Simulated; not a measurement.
# AlCl− (doublet): PBE, r2SCAN, PBE0, B3LYP, wB97M-V, B2PLYP, RPA-PBE over vertical spin and charge gaps, aug-cc-pVTZ, part 2 of 3

Gaussian basis; aug-cc-pVTZ, all electrons in the functionals, frozen cores in the correlation of double hybrids and RPA. Earlier steps stand in the parts before.

## 13. PBE0, charge 0, triplet

in.yaml reads:

```yaml
crystal:
  periodic: [false, false, false]
  atoms:
    - {symbol: Al, position_ang: [0.000000, 0.000000, 0.000000]}
    - {symbol: Cl, position_ang: [0.000000, 0.000000, 2.303900]}
basis:
  gaussian: {orbitals: aug-cc-pVTZ}
magnetization: {spin_polarized: true, initial_magnetization: 2}
hamiltonian: {xc: {name: PBE0}}
output: {orbitals: {seedname: orbitals}}
```

The run is started by

```sh
$ dft run in.yaml --threads 2 --pin off --events-out ev --progress --plain --max-ram 24576MiB --backend cuda --devices 0, --max-vram 18GiB
```

The log of the run, shortened:

```text
Functional definition: PBE0
  name "PBE0"
  cite "Adamo & Barone, J. Chem. Phys. 110, 6158 (1999) doi:10.1063/1.478522"
  cite "Perdew, Burke & Ernzerhof, Phys. Rev. Lett. 77, 3865 (1996) doi:10.1103/PhysRevLett.77.3865"
  parent pbe
[...]
731 factors; their error is unknown
[...]
mean field -19111.55705276 eV, -702.3367674105 hartree, gradient 5.7e-5 eV, S^2 2.002639; 1 other end points of the search recorded, 0 dependent functions left out
reference -19111.55708970 eV, -702.3367687677 hartree; 16, 14 occupied and 84, 86 virtual orbitals, 731 factors
Total energy: -19111.55708970 eV, -702.3367687677 hartree
```

Run time: 9.5 s. Hardware: 1 × H100 (card shared with other runs) with 2 threads of AMD EPYC 7R13, shared host; peak host memory 0.78 GiB.

From the report: ⟨S²⟩ of the determinant 2.003 (pure triplet: 2.00).

From charge -1, doublet: +3.274 eV.

## 14. B3LYP, charge -1, doublet

in.yaml reads:

```yaml
crystal:
  periodic: [false, false, false]
  atoms:
    - {symbol: Al, position_ang: [0.000000, 0.000000, 0.000000]}
    - {symbol: Cl, position_ang: [0.000000, 0.000000, 2.303900]}
basis:
  gaussian: {orbitals: aug-cc-pVTZ}
total_charge: -1
magnetization: {spin_polarized: true, initial_magnetization: 1}
hamiltonian: {xc: {name: B3LYP}}
```

Launched as before.

The log of the run, shortened:

```text
Functional definition: B3LYP
  name "B3LYP"
  cite "Stephens, Devlin, Chabalowski & Frisch, J. Phys. Chem. 98, 11623 (1994) doi:10.1021/j100096a001"
  cite "Becke, Phys. Rev. A 38, 3098 (1988) doi:10.1103/PhysRevA.38.3098"
  cite "Lee, Yang & Parr, Phys. Rev. B 37, 785 (1988) doi:10.1103/PhysRevB.37.785"
  cite "Vosko, Wilk & Nusair, Can. J. Phys. 58, 1200 (1980) doi:10.1139/p80-159"
[...]
717 factors; their error is unknown
[...]
mean field -19123.08968514 eV, -702.7605838332 hartree, gradient 1.2e-5 eV, S^2 0.754090; 7 other end points of the search recorded, 0 dependent functions left out
reference -19123.08987059 eV, -702.7605906483 hartree; 16, 15 occupied and 84, 85 virtual orbitals, 717 factors
Total energy: -19123.08987059 eV, -702.7605906483 hartree
```

It took 12 s on 1 × H100 (card shared with other runs) with 2 threads of AMD EPYC 7R13, shared host; peak host memory 0.78 GiB.

From the report: ⟨S²⟩ of the determinant 0.754 (pure doublet: 0.75).

## 15. B3LYP, charge -1, quartet

Edit in.yaml of step 14 so:

```diff
@@ -8,3 +8,3 @@
 total_charge: -1
-magnetization: {spin_polarized: true, initial_magnetization: 1}
+magnetization: {spin_polarized: true, initial_magnetization: 3}
 hamiltonian: {xc: {name: B3LYP}}
```

Same command.

The log of the run, shortened:

```text
Functional definition: B3LYP
  name "B3LYP"
  cite "Stephens, Devlin, Chabalowski & Frisch, J. Phys. Chem. 98, 11623 (1994) doi:10.1021/j100096a001"
  cite "Becke, Phys. Rev. A 38, 3098 (1988) doi:10.1103/PhysRevA.38.3098"
  cite "Lee, Yang & Parr, Phys. Rev. B 37, 785 (1988) doi:10.1103/PhysRevB.37.785"
  cite "Vosko, Wilk & Nusair, Can. J. Phys. 58, 1200 (1980) doi:10.1139/p80-159"
[...]
717 factors; their error is unknown
[...]
mean field -19120.53217476 eV, -702.6665970602 hartree, gradient 2.7e-5 eV, S^2 3.751347; 8 other end points of the search recorded, 0 dependent functions left out
reference -19120.53235154 eV, -702.6666035567 hartree; 17, 14 occupied and 83, 86 virtual orbitals, 717 factors
Total energy: -19120.53235154 eV, -702.6666035567 hartree
```

Run time: 23 s. Hardware: 1 × H100 (card shared with other runs) with 2 threads of AMD EPYC 7R13, shared host; peak host memory 0.79 GiB.

From the report: ⟨S²⟩ of the determinant 3.751 (pure quartet: 3.75).

From charge -1, doublet: +2.558 eV.

## 16. B3LYP, charge 0, singlet

Edit in.yaml of step 15 so:

```diff
@@ -7,4 +7,2 @@
   gaussian: {orbitals: aug-cc-pVTZ}
-total_charge: -1
-magnetization: {spin_polarized: true, initial_magnetization: 3}
 hamiltonian: {xc: {name: B3LYP}}
```

The run is started by

```sh
$ dft run in.yaml --threads 1 --pin off --events-out ev --progress --plain --max-ram 4096MiB --backend cpu
```

The log of the run, shortened:

```text
Functional definition: B3LYP
  name "B3LYP"
  cite "Stephens, Devlin, Chabalowski & Frisch, J. Phys. Chem. 98, 11623 (1994) doi:10.1021/j100096a001"
  cite "Becke, Phys. Rev. A 38, 3098 (1988) doi:10.1103/PhysRevA.38.3098"
  cite "Lee, Yang & Parr, Phys. Rev. B 37, 785 (1988) doi:10.1103/PhysRevB.37.785"
  cite "Vosko, Wilk & Nusair, Can. J. Phys. 58, 1200 (1980) doi:10.1139/p80-159"
[...]
717 factors; their error is unknown
[...]
mean field -19122.73775398 eV, -702.7476506014 hartree, gradient 7.2e-5 eV, S^2 0.000000; 0 other end points of the search recorded, 0 dependent functions left out
reference -19122.73794630 eV, -702.7476576694 hartree; 15, 15 occupied and 85, 85 virtual orbitals, 717 factors
Total energy: -19122.73794630 eV, -702.7476576694 hartree
```

It took 1.4 s on 1 thread of AMD EPYC 7R13, shared host.

From charge -1, doublet: +0.352 eV.

## 17. B3LYP, charge 0, triplet

Edit in.yaml of step 16 so:

```diff
@@ -7,2 +7,3 @@
   gaussian: {orbitals: aug-cc-pVTZ}
+magnetization: {spin_polarized: true, initial_magnetization: 2}
 hamiltonian: {xc: {name: B3LYP}}
```

The run is started by

```sh
$ dft run in.yaml --threads 2 --pin off --events-out ev --progress --plain --max-ram 24576MiB --backend cuda --devices 0, --max-vram 18GiB
```

The log of the run, shortened:

```text
Functional definition: B3LYP
  name "B3LYP"
  cite "Stephens, Devlin, Chabalowski & Frisch, J. Phys. Chem. 98, 11623 (1994) doi:10.1021/j100096a001"
  cite "Becke, Phys. Rev. A 38, 3098 (1988) doi:10.1103/PhysRevA.38.3098"
  cite "Lee, Yang & Parr, Phys. Rev. B 37, 785 (1988) doi:10.1103/PhysRevB.37.785"
  cite "Vosko, Wilk & Nusair, Can. J. Phys. 58, 1200 (1980) doi:10.1139/p80-159"
[...]
717 factors; their error is unknown
[...]
mean field -19119.63689328 eV, -702.6336960728 hartree, gradient 3.5e-5 eV, S^2 2.002484; 1 other end points of the search recorded, 0 dependent functions left out
reference -19119.63711060 eV, -702.6337040589 hartree; 16, 14 occupied and 84, 86 virtual orbitals, 717 factors
Total energy: -19119.63711060 eV, -702.6337040589 hartree
```

It took 8.5 s on 1 × H100 (card shared with other runs) with 2 threads of AMD EPYC 7R13, shared host; peak host memory 0.78 GiB.

From the report: ⟨S²⟩ of the determinant 2.002 (pure triplet: 2.00).

From charge -1, doublet: +3.453 eV.

## 18. wB97M-V, charge -1, doublet

in.yaml reads:

```yaml
crystal:
  periodic: [false, false, false]
  atoms:
    - {symbol: Al, position_ang: [0.000000, 0.000000, 0.000000]}
    - {symbol: Cl, position_ang: [0.000000, 0.000000, 2.303900]}
basis:
  gaussian: {orbitals: aug-cc-pVTZ}
total_charge: -1
magnetization: {spin_polarized: true, initial_magnetization: 1}
hamiltonian: {xc: {name: wB97M-V}}
output: {forces: true, orbitals: {seedname: orbitals}}
```

The command is unchanged.

The log of the run:

```text
Functional definition: wB97M-V
  name "wB97M-V"
  cite "Mardirossian & Head-Gordon, J. Chem. Phys. 144, 214110 (2016) doi:10.1063/1.4952647"
  cite "Becke, J. Chem. Phys. 107, 8554 (1997) doi:10.1063/1.475007"
  cite "Vydrov & Van Voorhis, J. Chem. Phys. 133, 244103 (2010) doi:10.1063/1.3521275"
  # Of w^i u^j: cxij and so on, Table III.
  parameter omega = 0.3/bohr
  parameter cx = 0.15
  parameter cx01 = 1.007
  parameter cx10 = 0.259
  parameter css00 = 0.443
  parameter css04 = -1.437
  parameter css10 = -4.535
  parameter css20 = -3.390
  parameter css43 = 4.278
  parameter cos00 = 1.000
  parameter cos10 = 1.358
  parameter cos20 = 2.924
  parameter cos21 = -8.812
  parameter cos60 = -1.390
  parameter cos61 = 9.142
  parameter b = 6.0
  parameter c = 0.01
  gx(w, u) = 1 - cx + cx01*u + cx10*w
  gss(w, u) = css00 + css04*u^4 + css10*w + css20*w^2 + css43*w^4*u^3
  gos(w, u) = cos00 + cos10*w + (cos20 + cos21*u)*w^2 + (cos60 + cos61*u)*w^6
  exchange = spin_sum(e_x_unif_sr(omega)*gx(b97_w, b97_u_x)) + cx*exact_x_sr(omega) + exact_x_lr(omega)
  correlation = spin_sum(e_c_pw_mod_same_spin*gss(b97_w, b97_u_same))
      + integral(e_c_pw_mod_opposite_spin*gos(b97_w_opposite, b97_u_opposite)) + vv10(b, c)
705 factors; their error is unknown
196 factors; integrals over basis functions are off by at most 7.0e-5 eV
mean field evaluation 1: about -19119.4079 eV, gradient 1.3e1 eV
mean field evaluation 2: about -19120.4592 eV, gradient 1.0e1 eV
mean field evaluation 4: about -19120.9851 eV, gradient 5.5e-1 eV
mean field evaluation 8: about -19121.0023 eV, gradient 3.8e-2 eV
mean field evaluation 16: about -19121.0162 eV, gradient 2.5e-4 eV
mean field evaluation 32: about -19121.0162 eV, gradient 2.2e-5 eV
mean field -19121.01620268 eV, -702.6843847582 hartree, gradient 2.2e-5 eV, S^2 0.751989; 3 other end points of the search recorded, 0 dependent functions left out
the calculation of the forces begins
reference -19121.01622422 eV, -702.6843855498 hartree; 16, 15 occupied and 84, 85 virtual orbitals, 705 factors
Total energy: -19121.01622422 eV, -702.6843855498 hartree
Atom 0 at     0.000000     0.000000     0.000000 Å, force     0.000000     0.000000     0.050578 eV/Å
Atom 1 at     0.000000     0.000000     2.303900 Å, force    -0.000000     0.000000    -0.050578 eV/Å
Dipole moment:    -0.000000     0.000000     0.757582 e Å
```

Wall time 11 s (1 × H100 (card shared with other runs) with 2 threads of AMD EPYC 7R13, shared host); peak host memory 0.85 GiB.

From the report: ⟨S²⟩ of the determinant 0.752 (pure doublet: 0.75).

## 19. wB97M-V, charge -1, quartet

Edit in.yaml of step 18 so:

```diff
@@ -8,3 +8,3 @@
 total_charge: -1
-magnetization: {spin_polarized: true, initial_magnetization: 1}
+magnetization: {spin_polarized: true, initial_magnetization: 3}
 hamiltonian: {xc: {name: wB97M-V}}
```

Same command.

The log of the run:

```text
Functional definition: wB97M-V
  name "wB97M-V"
  cite "Mardirossian & Head-Gordon, J. Chem. Phys. 144, 214110 (2016) doi:10.1063/1.4952647"
  cite "Becke, J. Chem. Phys. 107, 8554 (1997) doi:10.1063/1.475007"
  cite "Vydrov & Van Voorhis, J. Chem. Phys. 133, 244103 (2010) doi:10.1063/1.3521275"
  # Of w^i u^j: cxij and so on, Table III.
  parameter omega = 0.3/bohr
  parameter cx = 0.15
  parameter cx01 = 1.007
  parameter cx10 = 0.259
  parameter css00 = 0.443
  parameter css04 = -1.437
  parameter css10 = -4.535
  parameter css20 = -3.390
  parameter css43 = 4.278
  parameter cos00 = 1.000
  parameter cos10 = 1.358
  parameter cos20 = 2.924
  parameter cos21 = -8.812
  parameter cos60 = -1.390
  parameter cos61 = 9.142
  parameter b = 6.0
  parameter c = 0.01
  gx(w, u) = 1 - cx + cx01*u + cx10*w
  gss(w, u) = css00 + css04*u^4 + css10*w + css20*w^2 + css43*w^4*u^3
  gos(w, u) = cos00 + cos10*w + (cos20 + cos21*u)*w^2 + (cos60 + cos61*u)*w^6
  exchange = spin_sum(e_x_unif_sr(omega)*gx(b97_w, b97_u_x)) + cx*exact_x_sr(omega) + exact_x_lr(omega)
  correlation = spin_sum(e_c_pw_mod_same_spin*gss(b97_w, b97_u_same))
      + integral(e_c_pw_mod_opposite_spin*gos(b97_w_opposite, b97_u_opposite)) + vv10(b, c)
705 factors; their error is unknown
196 factors; integrals over basis functions are off by at most 7.0e-5 eV
mean field evaluation 1: about -19111.3786 eV, gradient 2.4e1 eV
mean field evaluation 2: about -19115.7846 eV, gradient 2.2e1 eV
mean field evaluation 4: about -19118.1510 eV, gradient 1.9e0 eV
mean field evaluation 8: about -19118.2884 eV, gradient 1.2e-1 eV
mean field evaluation 16: about -19118.3025 eV, gradient 8.4e-5 eV
mean field -19118.30251159 eV, -702.5846584500 hartree, gradient 3.9e-5 eV, S^2 3.750881; 3 other end points of the search recorded, 0 dependent functions left out
the calculation of the forces begins
reference -19118.30252579 eV, -702.5846589721 hartree; 17, 14 occupied and 83, 86 virtual orbitals, 705 factors
Total energy: -19118.30252579 eV, -702.5846589721 hartree
Atom 0 at     0.000000     0.000000     0.000000 Å, force    -0.000000     0.000000     0.744130 eV/Å
Atom 1 at     0.000000     0.000000     2.303900 Å, force    -0.000000     0.000000    -0.744130 eV/Å
Dipole moment:    -0.000000     0.000000     0.821111 e Å
```

Run time: 19 s. Hardware: 1 × H100 (card shared with other runs) with 2 threads of AMD EPYC 7R13, shared host; peak host memory 0.85 GiB.

From the report: ⟨S²⟩ of the determinant 3.751 (pure quartet: 3.75).

From charge -1, doublet: +2.714 eV.

## 20. wB97M-V, charge 0, singlet

Edit in.yaml of step 19 so:

```diff
@@ -7,4 +7,2 @@
   gaussian: {orbitals: aug-cc-pVTZ}
-total_charge: -1
-magnetization: {spin_polarized: true, initial_magnetization: 3}
 hamiltonian: {xc: {name: wB97M-V}}
```

The run is started by

```sh
$ dft run in.yaml --threads 1 --pin off --events-out ev --progress --plain --max-ram 4096MiB --backend cpu
```

The log of the run, shortened:

```text
Functional definition: wB97M-V
  name "wB97M-V"
  cite "Mardirossian & Head-Gordon, J. Chem. Phys. 144, 214110 (2016) doi:10.1063/1.4952647"
  cite "Becke, J. Chem. Phys. 107, 8554 (1997) doi:10.1063/1.475007"
  cite "Vydrov & Van Voorhis, J. Chem. Phys. 133, 244103 (2010) doi:10.1063/1.3521275"
  # Of w^i u^j: cxij and so on, Table III.
[...]
  gx(w, u) = 1 - cx + cx01*u + cx10*w
[...]
reference -19120.89387280 eV, -702.6798892181 hartree; 15, 15 occupied and 85, 85 virtual orbitals, 705 factors
Total energy: -19120.89387280 eV, -702.6798892181 hartree
Atom 0 at     0.000000     0.000000     0.000000 Å, force     0.000000    -0.000000     1.230687 eV/Å
Atom 1 at     0.000000     0.000000     2.303900 Å, force    -0.000000    -0.000000    -1.230687 eV/Å
Dipole moment:    -0.000000     0.000000    -0.622344 e Å
```

It took 4.8 s on 1 thread of AMD EPYC 7R13, shared host.

From charge -1, doublet: +0.122 eV.

## 21. wB97M-V, charge 0, triplet

Edit in.yaml of step 20 so:

```diff
@@ -7,3 +7,4 @@
   gaussian: {orbitals: aug-cc-pVTZ}
+magnetization: {spin_polarized: true, initial_magnetization: 2}
 hamiltonian: {xc: {name: wB97M-V}}
-output: {forces: true, orbitals: {seedname: orbitals}}
+output: {orbitals: {seedname: orbitals}}
```

The run is started by

```sh
$ dft run in.yaml --threads 2 --pin off --events-out ev --progress --plain --max-ram 24576MiB --backend cuda --devices 0, --max-vram 18GiB
```

The log of the run, shortened:

```text
Functional definition: wB97M-V
  name "wB97M-V"
  cite "Mardirossian & Head-Gordon, J. Chem. Phys. 144, 214110 (2016) doi:10.1063/1.4952647"
  cite "Becke, J. Chem. Phys. 107, 8554 (1997) doi:10.1063/1.475007"
  cite "Vydrov & Van Voorhis, J. Chem. Phys. 133, 244103 (2010) doi:10.1063/1.3521275"
  # Of w^i u^j: cxij and so on, Table III.
[...]
  gx(w, u) = 1 - cx + cx01*u + cx10*w
[...]
      + integral(e_c_pw_mod_opposite_spin*gos(b97_w_opposite, b97_u_opposite)) + vv10(b, c)
705 factors; their error is unknown
196 factors; integrals over basis functions are off by at most 7.0e-5 eV
[...]
mean field -19117.47231069 eV, -702.5541491297 hartree, gradient 2.8e-5 eV, S^2 2.002260; 0 other end points of the search recorded, 0 dependent functions left out
reference -19117.47237310 eV, -702.5541514231 hartree; 16, 14 occupied and 84, 86 virtual orbitals, 705 factors
Total energy: -19117.47237310 eV, -702.5541514231 hartree
```

Run time: 8.5 s. Hardware: 1 × H100 (card shared with other runs) with 2 threads of AMD EPYC 7R13, shared host; peak host memory 0.83 GiB.

From the report: ⟨S²⟩ of the determinant 2.002 (pure triplet: 2.00).

From charge -1, doublet: +3.544 eV.

[end of part 2 of 3]
